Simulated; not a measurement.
In the unnamed program at the LDA level (PAW), MoS2 in the hexagonal phase (P6_3/mmc; Mo on 2c, S on 4f) relaxes to a = 3.122 Å, c = 12.078 Å. Mo has 6 nearest neighbours from 2.38 Å (trigonal prismatic); S has 3 nearest neighbours from 2.38 Å (trigonal pyramidal). Against the elements it lies at -1.02 eV/atom, with no fitted shifts.

The Kohn–Sham gap is 0.71 eV (indirect). The valence maximum lies at Γ and the conduction minimum on the K–Γ line, 46 % of the way from K (6 equivalent valleys). The electron mass is 0.49, 0.49, 0.68 mₑ (principal values). The hole mass is 0.64, 0.64, 0.94 mₑ (principal values).

The relaxed-ion elastic constants in GPa are C11 = 243, C12 = 59.1, C13 = 11.3, C33 = 52.6, C44 = 20.3. The elastic constants imply a Debye temperature near 376 K. Perturbation theory gives ε∞ = 15.4 (xx = yy), 7.38 (zz). Letting the ions move raises it to ε0 = 15.6 (xx = yy), 7.46 (zz). Born charges are Mo -1.05, S +0.52 e. The phonon dispersion is stable (no imaginary branch). Without the LO–TO term the highest mode at Γ lies at 475 cm⁻¹.

Measured, for comparison: gap (eV) 1.23 [bulk 2H; room temperature; as given in Carlos M. O. Bastos, Rafael Besse, Juarez L. F. Da Silva et al., Physical Review Materials (2019), arXiv:1903.08112] against 0.71 (no spin–orbit coupling); a (Å) 3.160 [room temperature; 300 K; as given in arXiv:1605.07067] against 3.122; c (Å) 12.294 [room temperature; 300 K; as given in arXiv:1605.07067] against 12.078. The calculation is for a static lattice.

The cell was relaxed with LDA under the symmetry of its start. The run is not spin-polarised. A crystal of weakly bound layers computed without a dispersion correction: the cell and the soft elastic constants depend strongly on that. The references are the lowest solids computed at this level, not always the standard phases. Scalar-relativistic: spin–orbit coupling is off unless named, which matters more the heavier the elements.

Potentials: the later of the program's two PAW sets.
